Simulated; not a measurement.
# BSiH₂ (doublet): trial inputs and their diagnosis at scale of all distances = 2.035, part 2 of 3

Gaussian basis; the settings change from run to run. The steps go on from the part before.

## (4) Try 3

File in.yaml:

```yaml
crystal:
  periodic: [false, false, false]
  atoms:
    - {symbol: Si, position_ang: [-0.172977, 0.000001, 1.005876]}
    - {symbol: B, position_ang: [0.180042, -0.000003, -2.954527]}
    - {symbol: H, position_ang: [1.444390, -2.455915, 1.830901]}
    - {symbol: H, position_ang: [1.444392, 2.455917, 1.830897]}
basis:
  gaussian: {orbitals: cc-pVDZ}
magnetization: {spin_polarized: false, initial_magnetization: 1}
hamiltonian: {xc: {name: r2SCAN}}
correlation: {method: ccsdt, electrons: outside_noble_gas}
accuracy: high
scf: {lower_state_search: full}
```

Launch:

```
$ dft run in.yaml --threads 1 --pin off --events-out ev --progress --plain --max-ram 2393MiB
```

What it wrote:

```text
Functional definition: r2SCAN
  name "r2SCAN"
  cite "Furness, Kaplan, Ning, Perdew & Sun, J. Phys. Chem. Lett. 11, 8208 (2020) doi:10.1021/acs.jpclett.0c02405"
  cite "Furness, Kaplan, Ning, Perdew & Sun, J. Phys. Chem. Lett. 11, 9248 (2020) doi:10.1021/acs.jpclett.0c03077"
  parent r2scan
  parameter k0 = 0.174
  parameter k1 = 0.065
  parameter a1 = 4.9479
  exchange = r2scan_x(k0 = k0, k1 = k1, a1 = a1)
  correlation = r2scan_c
797 factors; integrals over basis functions are off by at most 5.3e-9 eV
mean field evaluation 1: about -8564.0154 eV, gradient 2.4e1 eV
mean field evaluation 2: about -8564.0119 eV, gradient 2.4e1 eV
mean field evaluation 4: about -8531.7469 eV, gradient 5.7e1 eV
mean field evaluation 8: about -8570.5776 eV, gradient 1.2e0 eV
mean field evaluation 16: about -8570.8097 eV, gradient 2.9e-8 eV
mean field evaluation 32: about -8570.7978 eV, gradient 8.8e-1 eV
mean field evaluation 64: about -8570.8096 eV, gradient 3.2e-2 eV
mean field evaluation 96: about -8570.8063 eV, gradient 3.8e-1 eV
mean field evaluation 128: about -8548.8716 eV, gradient 3.8e1 eV
mean field evaluation 160: about -8570.8085 eV, gradient 1.8e-1 eV
mean field evaluation 192: about -8569.1347 eV, gradient 5.7e0 eV
mean field evaluation 224: about -8570.7808 eV, gradient 2.1e0 eV
mean field evaluation 256: about -8381.0432 eV, gradient 1.3e2 eV
mean field evaluation 288: about -8524.3760 eV, gradient 6.0e1 eV
mean field -8570.80970087 eV, -314.9714470036 hartree, gradient 1.7e-8 eV, S^2 0.750000; 14 other end points of the search recorded, 0 dependent functions left out
mean field evaluation 320: about -8549.8243 eV, gradient 1.8e0 eV
unrestricted determinant -8554.89457263 eV, -314.3865768283 hartree, S^2 2.6114
6 core orbitals not correlated: weight in the atoms' cores, before any rotation towards them, 1.000 or more for the frozen orbitals, at most 0.000 for the correlated occupied ones
reference -8550.26845320 eV, -314.2165700750 hartree; 5, 4 occupied and 31, 32 virtual orbitals, 797 factors
second order -5.29100634 eV of doubles, -0.65384941 eV of singles
cycle   1  -6.39127547 eV  change   -5.1e-1 eV  update   2.8e-1
cycle   2  -7.21440636 eV  change   -8.2e-1 eV  update   2.2e-1
cycle   3  -8.55898924 eV  change    -1.3e0 eV  update   1.1e-1
cycle   4  -8.39140339 eV  change    1.7e-1 eV  update   4.2e-2
cycle   5  -8.38855178 eV  change    2.9e-3 eV  update   3.2e-2
cycle   6  -8.45431236 eV  change   -6.6e-2 eV  update   2.2e-2
cycle   7  -8.51608381 eV  change   -6.2e-2 eV  update   1.5e-2
cycle   8  -8.52134616 eV  change   -5.3e-3 eV  update   1.3e-2
cycle   9  -8.53311995 eV  change   -1.2e-2 eV  update   1.3e-2
cycle  10  -8.57473721 eV  change   -4.2e-2 eV  update   7.0e-3
cycle  11  -8.57968330 eV  change   -4.9e-3 eV  update   3.3e-3
cycle  12  -8.57984059 eV  change   -1.6e-4 eV  update   2.6e-3
cycle  13  -8.57888949 eV  change    9.5e-4 eV  update   2.1e-3
cycle  14  -8.57794077 eV  change    9.5e-4 eV  update   2.0e-3
cycle  15  -8.57715014 eV  change    7.9e-4 eV  update   1.7e-3
cycle  16  -8.57700722 eV  change    1.4e-4 eV  update   1.6e-3
cycle  17  -8.57777347 eV  change   -7.7e-4 eV  update   1.5e-3
cycle  18  -8.57870452 eV  change   -9.3e-4 eV  update   1.3e-3
cycle  19  -8.57840822 eV  change    3.0e-4 eV  update   1.3e-3
cycle  20  -8.57876394 eV  change   -3.6e-4 eV  update   1.4e-3
cycle  21  -8.57854786 eV  change    2.2e-4 eV  update   1.2e-3
cycle  22  -8.57827802 eV  change    2.7e-4 eV  update   1.1e-3
cycle  23  -8.57797926 eV  change    3.0e-4 eV  update   1.1e-3
cycle  24  -8.57796944 eV  change    9.8e-6 eV  update   1.1e-3
cycle  25  -8.57803148 eV  change   -6.2e-5 eV  update   1.1e-3
cycle  26  -8.57809190 eV  change   -6.0e-5 eV  update   1.1e-3
cycle  27  -8.57816709 eV  change   -7.5e-5 eV  update   1.1e-3
cycle  28  -8.57819100 eV  change   -2.4e-5 eV  update   1.1e-3
cycle  29  -8.57819108 eV  change   -8.9e-8 eV  update   1.1e-3
cycle  30  -8.57816386 eV  change    2.7e-5 eV  update   1.1e-3
cycle  31  -8.57813854 eV  change    2.5e-5 eV  update   1.1e-3
cycle  32  -8.57816244 eV  change   -2.4e-5 eV  update   1.1e-3
cycle  33  -8.57799264 eV  change    1.7e-4 eV  update   1.1e-3
cycle  34  -8.57773579 eV  change    2.6e-4 eV  update   1.1e-3
cycle  35  -8.57755039 eV  change    1.9e-4 eV  update   1.1e-3
cycle  36  -8.57734858 eV  change    2.0e-4 eV  update   1.1e-3
cycle  37  -8.57697681 eV  change    3.7e-4 eV  update   1.1e-3
cycle  38  -8.57694351 eV  change    3.3e-5 eV  update   1.1e-3
cycle  39  -8.57669938 eV  change    2.4e-4 eV  update   1.1e-3
cycle  40  -8.57643584 eV  change    2.6e-4 eV  update   1.1e-3
cycle  41  -8.57598698 eV  change    4.5e-4 eV  update   1.1e-3
cycle  42  -8.57505769 eV  change    9.3e-4 eV  update   1.0e-3
cycle  43  -8.57298841 eV  change    2.1e-3 eV  update   1.0e-3
cycle  44  -8.57236074 eV  change    6.3e-4 eV  update   9.6e-4
cycle  45  -8.57197129 eV  change    3.9e-4 eV  update   9.0e-4
cycle  46  -8.57200678 eV  change   -3.5e-5 eV  update   8.8e-4
cycle  47  -8.57250263 eV  change   -5.0e-4 eV  update   8.5e-4
cycle  48  -8.57322981 eV  change   -7.3e-4 eV  update   6.3e-4
cycle  49  -8.57367055 eV  change   -4.4e-4 eV  update   6.2e-4
cycle  50  -8.57381981 eV  change   -1.5e-4 eV  update   5.1e-4
cycle  51  -8.57352859 eV  change    2.9e-4 eV  update   4.8e-4
cycle  52  -8.57331405 eV  change    2.1e-4 eV  update   4.3e-4
cycle  53  -8.57295322 eV  change    3.6e-4 eV  update   4.0e-4
cycle  54  -8.57284767 eV  change    1.1e-4 eV  update   4.0e-4
cycle  55  -8.57274278 eV  change    1.0e-4 eV  update   3.9e-4
cycle  56  -8.57265001 eV  change    9.3e-5 eV  update   3.7e-4
cycle  57  -8.57257884 eV  change    7.1e-5 eV  update   3.7e-4
cycle  58  -8.57255450 eV  change    2.4e-5 eV  update   3.5e-4
cycle  59  -8.57249075 eV  change    6.4e-5 eV  update   3.3e-4
cycle  60  -8.57241871 eV  change    7.2e-5 eV  update   3.3e-4
cycle  61  -8.57234555 eV  change    7.3e-5 eV  update   3.3e-4
cycle  62  -8.57224970 eV  change    9.6e-5 eV  update   3.2e-4
cycle  63  -8.57220720 eV  change    4.2e-5 eV  update   3.1e-4
cycle  64  -8.57223162 eV  change   -2.4e-5 eV  update   3.0e-4
cycle  65  -8.57232311 eV  change   -9.1e-5 eV  update   3.2e-4
cycle  66  -8.57236767 eV  change   -4.5e-5 eV  update   2.8e-4
cycle  67  -8.57233232 eV  change    3.5e-5 eV  update   2.7e-4
cycle  68  -8.57227658 eV  change    5.6e-5 eV  update   2.5e-4
cycle  69  -8.57223831 eV  change    3.8e-5 eV  update   2.3e-4
cycle  70  -8.57219255 eV  change    4.6e-5 eV  update   2.2e-4
cycle  71  -8.57215489 eV  change    3.8e-5 eV  update   2.2e-4
cycle  72  -8.57219660 eV  change   -4.2e-5 eV  update   2.2e-4
cycle  73  -8.57226333 eV  change   -6.7e-5 eV  update   2.0e-4
cycle  74  -8.57228752 eV  change   -2.4e-5 eV  update   2.0e-4
cycle  75  -8.57231874 eV  change   -3.1e-5 eV  update   2.0e-4
cycle  76  -8.57233052 eV  change   -1.2e-5 eV  update   1.9e-4
cycle  77  -8.57229998 eV  change    3.1e-5 eV  update   1.9e-4
cycle  78  -8.57225347 eV  change    4.7e-5 eV  update   1.9e-4
cycle  79  -8.57223207 eV  change    2.1e-5 eV  update   1.9e-4
cycle  80  -8.57221171 eV  change    2.0e-5 eV  update   1.9e-4
cycle  81  -8.57220256 eV  change    9.1e-6 eV  update   1.9e-4
cycle  82  -8.57221535 eV  change   -1.3e-5 eV  update   1.9e-4
cycle  83  -8.57224507 eV  change   -3.0e-5 eV  update   1.9e-4
cycle  84  -8.57223829 eV  change    6.8e-6 eV  update   1.9e-4
cycle  85  -8.57223875 eV  change   -4.6e-7 eV  update   1.9e-4
cycle  86  -8.57224148 eV  change   -2.7e-6 eV  update   1.8e-4
cycle  87  -8.57224765 eV  change   -6.2e-6 eV  update   1.8e-4
cycle  88  -8.57224975 eV  change   -2.1e-6 eV  update   1.8e-4
cycle  89  -8.57226997 eV  change   -2.0e-5 eV  update   1.8e-4
cycle  90  -8.57227417 eV  change   -4.2e-6 eV  update   1.8e-4
cycle  91  -8.57229042 eV  change   -1.6e-5 eV  update   1.8e-4
cycle  92  -8.57229252 eV  change   -2.1e-6 eV  update   1.8e-4
cycle  93  -8.57227421 eV  change    1.8e-5 eV  update   1.8e-4
cycle  94  -8.57228210 eV  change   -7.9e-6 eV  update   1.8e-4
cycle  95  -8.57233878 eV  change   -5.7e-5 eV  update   1.8e-4
cycle  96  -8.57240199 eV  change   -6.3e-5 eV  update   1.8e-4
cycle  97  -8.57242421 eV  change   -2.2e-5 eV  update   1.8e-4
cycle  98  -8.57245571 eV  change   -3.2e-5 eV  update   1.8e-4
cycle  99  -8.57249969 eV  change   -4.4e-5 eV  update   1.8e-4
cycle 100  -8.57246602 eV  change    3.4e-5 eV  update   1.7e-4
cycle 101  -8.57245020 eV  change    1.6e-5 eV  update   1.7e-4
cycle 102  -8.57245820 eV  change   -8.0e-6 eV  update   1.7e-4
cycle 103  -8.57242902 eV  change    2.9e-5 eV  update   1.6e-4
cycle 104  -8.57247731 eV  change   -4.8e-5 eV  update   1.6e-4
cycle 105  -8.57255692 eV  change   -8.0e-5 eV  update   1.5e-4
cycle 106  -8.57264301 eV  change   -8.6e-5 eV  update   1.6e-4
cycle 107  -8.57272373 eV  change   -8.1e-5 eV  update   1.5e-4
cycle 108  -8.57279836 eV  change   -7.5e-5 eV  update   1.5e-4
cycle 109  -8.57290744 eV  change   -1.1e-4 eV  update   1.5e-4
cycle 110  -8.57289689 eV  change    1.1e-5 eV  update   1.3e-4
cycle 111  -8.57293761 eV  change   -4.1e-5 eV  update   1.2e-4
cycle 112  -8.57297045 eV  change   -3.3e-5 eV  update   1.1e-4
cycle 113  -8.57296114 eV  change    9.3e-6 eV  update   1.0e-4
cycle 114  -8.57300595 eV  change   -4.5e-5 eV  update   9.5e-5
cycle 115  -8.57303646 eV  change   -3.1e-5 eV  update   8.8e-5
cycle 116  -8.57305759 eV  change   -2.1e-5 eV  update   8.8e-5
cycle 117  -8.57308849 eV  change   -3.1e-5 eV  update   7.7e-5
cycle 118  -8.57309898 eV  change   -1.0e-5 eV  update   7.8e-5
cycle 119  -8.57309395 eV  change    5.0e-6 eV  update   6.8e-5
cycle 120  -8.57309684 eV  change   -2.9e-6 eV  update   5.9e-5
cycle 121  -8.57311159 eV  change   -1.5e-5 eV  update   5.6e-5
cycle 122  -8.57313433 eV  change   -2.3e-5 eV  update   5.4e-5
cycle 123  -8.57314365 eV  change   -9.3e-6 eV  update   5.2e-5
cycle 124  -8.57318102 eV  change   -3.7e-5 eV  update   4.6e-5
cycle 125  -8.57319590 eV  change   -1.5e-5 eV  update   4.0e-5
cycle 126  -8.57320432 eV  change   -8.4e-6 eV  update   3.7e-5
cycle 127  -8.57321559 eV  change   -1.1e-5 eV  update   3.4e-5
cycle 128  -8.57320948 eV  change    6.1e-6 eV  update   3.3e-5
cycle 129  -8.57320173 eV  change    7.7e-6 eV  update   3.1e-5
cycle 130  -8.57319820 eV  change    3.5e-6 eV  update   2.7e-5
cycle 131  -8.57319173 eV  change    6.5e-6 eV  update   2.6e-5
cycle 132  -8.57316862 eV  change    2.3e-5 eV  update   2.6e-5
cycle 133  -8.57315521 eV  change    1.3e-5 eV  update   2.6e-5
cycle 134  -8.57315303 eV  change    2.2e-6 eV  update   2.4e-5
cycle 135  -8.57315121 eV  change    1.8e-6 eV  update   2.3e-5
cycle 136  -8.57314849 eV  change    2.7e-6 eV  update   2.3e-5
cycle 137  -8.57314991 eV  change   -1.4e-6 eV  update   2.2e-5
cycle 138  -8.57315062 eV  change   -7.1e-7 eV  update   2.2e-5
cycle 139  -8.57314866 eV  change    2.0e-6 eV  update   2.1e-5
cycle 140  -8.57314871 eV  change   -4.8e-8 eV  update   2.1e-5
cycle 141  -8.57315158 eV  change   -2.9e-6 eV  update   2.0e-5
cycle 142  -8.57315390 eV  change   -2.3e-6 eV  update   2.0e-5
cycle 143  -8.57315370 eV  change    1.9e-7 eV  update   2.0e-5
cycle 144  -8.57315437 eV  change   -6.7e-7 eV  update   2.0e-5
cycle 145  -8.57315276 eV  change    1.6e-6 eV  update   2.0e-5
cycle 146  -8.57315148 eV  change    1.3e-6 eV  update   2.0e-5
cycle 147  -8.57315032 eV  change    1.2e-6 eV  update   2.0e-5
cycle 148  -8.57315040 eV  change   -8.4e-8 eV  update   2.0e-5
cycle 149  -8.57315021 eV  change    1.9e-7 eV  update   2.0e-5
cycle 150  -8.57315071 eV  change   -5.1e-7 eV  update   2.0e-5
cycle 151  -8.57314952 eV  change    1.2e-6 eV  update   2.0e-5
cycle 152  -8.57314864 eV  change    8.9e-7 eV  update   2.0e-5
cycle 153  -8.57314804 eV  change    5.9e-7 eV  update   2.0e-5
cycle 154  -8.57314850 eV  change   -4.6e-7 eV  update   2.0e-5
cycle 155  -8.57315220 eV  change   -3.7e-6 eV  update   2.0e-5
cycle 156  -8.57315727 eV  change   -5.1e-6 eV  update   2.0e-5
cycle 157  -8.57315734 eV  change   -7.1e-8 eV  update   2.0e-5
cycle 158  -8.57316050 eV  change   -3.2e-6 eV  update   2.0e-5
cycle 159  -8.57316208 eV  change   -1.6e-6 eV  update   2.0e-5
cycle 160  -8.57315441 eV  change    7.7e-6 eV  update   2.0e-5
cycle 161  -8.57314600 eV  change    8.4e-6 eV  update   1.9e-5
cycle 162  -8.57313980 eV  change    6.2e-6 eV  update   1.9e-5
cycle 163  -8.57313660 eV  change    3.2e-6 eV  update   1.8e-5
cycle 164  -8.57313027 eV  change    6.3e-6 eV  update   1.9e-5
cycle 165  -8.57313005 eV  change    2.2e-7 eV  update   1.8e-5
cycle 166  -8.57313084 eV  change   -7.9e-7 eV  update   1.8e-5
cycle 167  -8.57313029 eV  change    5.6e-7 eV  update   1.7e-5
cycle 168  -8.57312724 eV  change    3.0e-6 eV  update   1.7e-5
cycle 169  -8.57312296 eV  change    4.3e-6 eV  update   1.7e-5
cycle 170  -8.57311195 eV  change    1.1e-5 eV  update   1.7e-5
cycle 171  -8.57309691 eV  change    1.5e-5 eV  update   1.6e-5
cycle 172  -8.57308472 eV  change    1.2e-5 eV  update   1.5e-5
cycle 173  -8.57307858 eV  change    6.1e-6 eV  update   1.5e-5
cycle 174  -8.57307410 eV  change    4.5e-6 eV  update   1.5e-5
cycle 175  -8.57307327 eV  change    8.2e-7 eV  update   1.5e-5
cycle 176  -8.57307654 eV  change   -3.3e-6 eV  update   1.5e-5
cycle 177  -8.57308230 eV  change   -5.8e-6 eV  update   1.5e-5
cycle 178  -8.57308179 eV  change    5.0e-7 eV  update   1.5e-5
cycle 179  -8.57308585 eV  change   -4.1e-6 eV  update   1.4e-5
cycle 180  -8.57308383 eV  change    2.0e-6 eV  update   1.4e-5
cycle 181  -8.57307872 eV  change    5.1e-6 eV  update   1.3e-5
cycle 182  -8.57307184 eV  change    6.9e-6 eV  update   1.3e-5
cycle 183  -8.57306658 eV  change    5.3e-6 eV  update   1.3e-5
cycle 184  -8.57306178 eV  change    4.8e-6 eV  update   1.2e-5
cycle 185  -8.57305650 eV  change    5.3e-6 eV  update   1.2e-5
cycle 186  -8.57305093 eV  change    5.6e-6 eV  update   1.2e-5
cycle 187  -8.57304834 eV  change    2.6e-6 eV  update   1.2e-5
cycle 188  -8.57304284 eV  change    5.5e-6 eV  update   1.2e-5
cycle 189  -8.57304268 eV  change    1.6e-7 eV  update   1.1e-5
cycle 190  -8.57304255 eV  change    1.4e-7 eV  update   1.1e-5
cycle 191  -8.57304052 eV  change    2.0e-6 eV  update   1.0e-5
cycle 192  -8.57303957 eV  change    9.5e-7 eV  update   9.4e-6
cycle 193  -8.57304002 eV  change   -4.5e-7 eV  update   9.6e-6
cycle 194  -8.57303861 eV  change    1.4e-6 eV  update   9.2e-6
cycle 195  -8.57303877 eV  change   -1.7e-7 eV  update   8.9e-6
cycle 196  -8.57304080 eV  change   -2.0e-6 eV  update   8.8e-6
cycle 197  -8.57304244 eV  change   -1.6e-6 eV  update   8.6e-6
cycle 198  -8.57304173 eV  change    7.0e-7 eV  update   8.7e-6
cycle 199  -8.57304390 eV  change   -2.2e-6 eV  update   8.2e-6
cycle 200  -8.57304356 eV  change    3.3e-7 eV  update   8.1e-6
cycle 201  -8.57304149 eV  change    2.1e-6 eV  update   7.6e-6
cycle 202  -8.57303972 eV  change    1.8e-6 eV  update   7.3e-6
cycle 203  -8.57303761 eV  change    2.1e-6 eV  update   7.6e-6
cycle 204  -8.57303566 eV  change    2.0e-6 eV  update   7.3e-6
cycle 205  -8.57303478 eV  change    8.8e-7 eV  update   7.0e-6
cycle 206  -8.57303443 eV  change    3.5e-7 eV  update   7.0e-6
cycle 207  -8.57303440 eV  change    2.8e-8 eV  update   6.9e-6
cycle 208  -8.57303372 eV  change    6.9e-7 eV  update   7.0e-6
cycle 209  -8.57303405 eV  change   -3.4e-7 eV  update   6.8e-6
cycle 210  -8.57303399 eV  change    6.4e-8 eV  update   6.8e-6
cycle 211  -8.57303396 eV  change    2.6e-8 eV  update   6.8e-6
cycle 212  -8.57303389 eV  change    6.8e-8 eV  update   6.8e-6
cycle 213  -8.57303350 eV  change    3.9e-7 eV  update   6.8e-6
cycle 214  -8.57303379 eV  change   -2.8e-7 eV  update   6.8e-6
cycle 215  -8.57303382 eV  change   -3.3e-8 eV  update   6.8e-6
cycle 216  -8.57303164 eV  change    2.2e-6 eV  update   6.8e-6
cycle 217  -8.57302879 eV  change    2.9e-6 eV  update   7.2e-6
cycle 218  -8.57302790 eV  change    8.8e-7 eV  update   6.6e-6
cycle 219  -8.57303003 eV  change   -2.1e-6 eV  update   7.1e-6
cycle 220  -8.57303167 eV  change   -1.6e-6 eV  update   6.5e-6
cycle 221  -8.57303395 eV  change   -2.3e-6 eV  update   6.3e-6
cycle 222  -8.57303627 eV  change   -2.3e-6 eV  update   6.3e-6
cycle 223  -8.57303989 eV  change   -3.6e-6 eV  update   6.1e-6
cycle 224  -8.57304207 eV  change   -2.2e-6 eV  update   6.5e-6
cycle 225  -8.57304131 eV  change    7.5e-7 eV  update   6.0e-6
cycle 226  -8.57304195 eV  change   -6.3e-7 eV  update   5.9e-6
cycle 227  -8.57304296 eV  change   -1.0e-6 eV  update   5.9e-6
cycle 228  -8.57304253 eV  change    4.3e-7 eV  update   6.0e-6
cycle 229  -8.57304246 eV  change    7.0e-8 eV  update   5.7e-6
cycle 230  -8.57304425 eV  change   -1.8e-6 eV  update   5.7e-6
cycle 231  -8.57304481 eV  change   -5.6e-7 eV  update   5.5e-6
cycle 232  -8.57304514 eV  change   -3.4e-7 eV  update   5.4e-6
cycle 233  -8.57304551 eV  change   -3.6e-7 eV  update   5.4e-6
cycle 234  -8.57304615 eV  change   -6.4e-7 eV  update   5.4e-6
cycle 235  -8.57304660 eV  change   -4.5e-7 eV  update   5.3e-6
cycle 236  -8.57304779 eV  change   -1.2e-6 eV  update   5.3e-6
cycle 237  -8.57304989 eV  change   -2.1e-6 eV  update   5.3e-6
cycle 238  -8.57305040 eV  change   -5.2e-7 eV  update   5.2e-6
cycle 239  -8.57305003 eV  change    3.8e-7 eV  update   5.2e-6
cycle 240  -8.57305030 eV  change   -2.8e-7 eV  update   5.2e-6
cycle 241  -8.57304987 eV  change    4.4e-7 eV  update   5.1e-6
cycle 242  -8.57304867 eV  change    1.2e-6 eV  update   4.9e-6
cycle 243  -8.57304858 eV  change    9.7e-8 eV  update   4.9e-6
cycle 244  -8.57304881 eV  change   -2.4e-7 eV  update   4.8e-6
cycle 245  -8.57304972 eV  change   -9.0e-7 eV  update   4.7e-6
cycle 246  -8.57305359 eV  change   -3.9e-6 eV  update   4.8e-6
cycle 247  -8.57305702 eV  change   -3.4e-6 eV  update   4.5e-6
cycle 248  -8.57305932 eV  change   -2.3e-6 eV  update   4.4e-6
cycle 249  -8.57305933 eV  change   -1.9e-8 eV  update   4.2e-6
cycle 250  -8.57306050 eV  change   -1.2e-6 eV  update   4.3e-6
cycle 251  -8.57306129 eV  change   -7.8e-7 eV  update   4.0e-6
cycle 252  -8.57306085 eV  change    4.4e-7 eV  update   3.9e-6
cycle 253  -8.57306068 eV  change    1.7e-7 eV  update   3.9e-6
cycle 254  -8.57306182 eV  change   -1.1e-6 eV  update   3.6e-6
cycle 255  -8.57306276 eV  change   -9.4e-7 eV  update   3.5e-6
cycle 256  -8.57306409 eV  change   -1.3e-6 eV  update   3.6e-6
cycle 257  -8.57306523 eV  change   -1.1e-6 eV  update   3.2e-6
cycle 258  -8.57306552 eV  change   -2.9e-7 eV  update   3.2e-6
cycle 259  -8.57306445 eV  change    1.1e-6 eV  update   3.1e-6
cycle 260  -8.57306465 eV  change   -2.0e-7 eV  update   3.2e-6
cycle 261  -8.57306491 eV  change   -2.6e-7 eV  update   2.9e-6
cycle 262  -8.57306436 eV  change    5.6e-7 eV  update   2.9e-6
cycle 263  -8.57306461 eV  change   -2.6e-7 eV  update   2.8e-6
cycle 264  -8.57306632 eV  change   -1.7e-6 eV  update   2.4e-6
cycle 265  -8.57306735 eV  change   -1.0e-6 eV  update   2.4e-6
cycle 266  -8.57306819 eV  change   -8.4e-7 eV  update   2.3e-6
cycle 267  -8.57306881 eV  change   -6.2e-7 eV  update   1.9e-6
cycle 268  -8.57306881 eV  change    4.4e-9 eV  update   1.9e-6
cycle 269  -8.57306753 eV  change    1.3e-6 eV  update   1.9e-6
cycle 270  -8.57306772 eV  change   -1.9e-7 eV  update   1.8e-6
cycle 271  -8.57306783 eV  change   -1.1e-7 eV  update   1.2e-6
cycle 272  -8.57306749 eV  change    3.4e-7 eV  update   1.1e-6
cycle 273  -8.57306746 eV  change    3.6e-8 eV  update   1.0e-6
cycle 274  -8.57306771 eV  change   -2.6e-7 eV  update   9.2e-7
cycle 275  -8.57306782 eV  change   -1.1e-7 eV  update   9.0e-7
cycle 276  -8.57306783 eV  change   -1.3e-8 eV  update   9.0e-7
cycle 277  -8.57306789 eV  change   -5.9e-8 eV  update   8.7e-7
cycle 278  -8.57306778 eV  change    1.1e-7 eV  update   8.7e-7
cycle 279  -8.57306751 eV  change    2.7e-7 eV  update   8.6e-7
cycle 280  -8.57306760 eV  change   -8.7e-8 eV  update   8.6e-7
cycle 281  -8.57306772 eV  change   -1.2e-7 eV  update   8.3e-7
cycle 282  -8.57306772 eV  change   -1.4e-9 eV  update   8.2e-7
cycle 283  -8.57306780 eV  change   -8.0e-8 eV  update   7.8e-7
cycle 284  -8.57306822 eV  change   -4.2e-7 eV  update   7.7e-7
cycle 285  -8.57306849 eV  change   -2.8e-7 eV  update   7.7e-7
cycle 286  -8.57306853 eV  change   -3.8e-8 eV  update   7.2e-7
cycle 287  -8.57306862 eV  change   -8.9e-8 eV  update   7.0e-7
cycle 288  -8.57306857 eV  change    5.6e-8 eV  update   6.7e-7
cycle 289  -8.57306846 eV  change    1.1e-7 eV  update   6.6e-7
cycle 290  -8.57306856 eV  change   -1.0e-7 eV  update   6.5e-7
cycle 291  -8.57306868 eV  change   -1.1e-7 eV  update   6.4e-7
cycle 292  -8.57306865 eV  change    2.8e-8 eV  update   6.4e-7
cycle 293  -8.57306867 eV  change   -2.3e-8 eV  update   6.1e-7
cycle 294  -8.57306881 eV  change   -1.4e-7 eV  update   6.1e-7
cycle 295  -8.57306883 eV  change   -2.0e-8 eV  update   6.1e-7
cycle 296  -8.57306881 eV  change    2.3e-8 eV  update   5.9e-7
cycle 297  -8.57306883 eV  change   -1.6e-8 eV  update   5.9e-7
cycle 298  -8.57306881 eV  change    1.2e-8 eV  update   5.8e-7
cycle 299  -8.57306880 eV  change    1.9e-8 eV  update   5.8e-7
Error: not converged in 300 cycles: update norm 5.771e-7, energy change -3.408e-8 eV, smallest ratio of the change in the update to the step in singles and doubles: 4.5e-3
```

Run time: 81 s. Hardware: 1 thread of Intel Xeon 6975P-C, shared host.

What is wrong: The run did not converge. It says: «not converged in 300 cycles: update norm 5.771e-7, energy change -3.408e-8 eV, smallest ratio of the change in the update to the step in singles and doubles: 4.5e-3». Cure: another start or a higher limit.

## (5) Try 4

File in.yaml:

```yaml
crystal:
  periodic: [false, false, false]
  atoms:
    - {symbol: Si, position_ang: [-0.172977, 0.000001, 1.005876]}
    - {symbol: B, position_ang: [0.180042, -0.000003, -2.954527]}
    - {symbol: H, position_ang: [1.444390, -2.455915, 1.830901]}
    - {symbol: H, position_ang: [1.444392, 2.455917, 1.830897]}
basis:
  gaussian: {orbitals: cc-pVDZ}
magnetization: {spin_polarized: false, initial_magnetization: 1}
correlation: {method: sc_nevpt2, electrons: outside_noble_gas, active_space: {window: {electrons: 3, orbitals: 3}, places: [1, 2]}}
scf: {lower_state_search: off}
```

The command is unchanged.

What it wrote:

```text
Error: invalid value for `correlation.active_space`: name one of window, places and ras
```

It took 0.03 s on 1 thread of Intel Xeon 6975P-C, shared host.

**Diagnosis.** The run was refused. The active space is defined twice. Cure: keep one definition.

[end of part 2 of 3]
